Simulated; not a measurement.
A calculation on antifluorite Mg₂Si returned lattice constant a 6.364 Å, formation enthalpy -0.269 eV/atom.

For reference: formation enthalpy -0.269 eV/atom (measured, 298 K, copied from a table, unchecked, no zero-point or thermal correction; as tabulated in Wang et al. (2021), doi:10.1038/s41598-021-94550-5).

Q: Which level of theory produced these numbers?
(A) B3LYP (VWN-RPA form)
(B) rVV10
(C) PBE0
(D) HSE06

A: A, B3LYP (VWN-RPA form)

The others give: rVV10 6.360 Å, -0.131 eV/atom; HSE06 6.337 Å, -0.189 eV/atom; PBE0 6.333 Å, -0.197 eV/atom.

Unless a cell is named, each level is at its own relaxed cell (B3LYP (VWN-RPA form) 21.48, HSE06 21.21, PBE0 21.17, rVV10 21.44 Å³/atom).

Caveats: exact exchange on metals (here the hcp Mg reference of the formation enthalpy, not semiconducting Mg₂Si) is sensitive to the k mesh and can open a false gap (HSE06); the run warned that the count of filled bands differs between k points (HSE06). The program's density-functional and Hartree–Fock values are scalar-relativistic unless marked +SOC, with PAW data made under PBE.
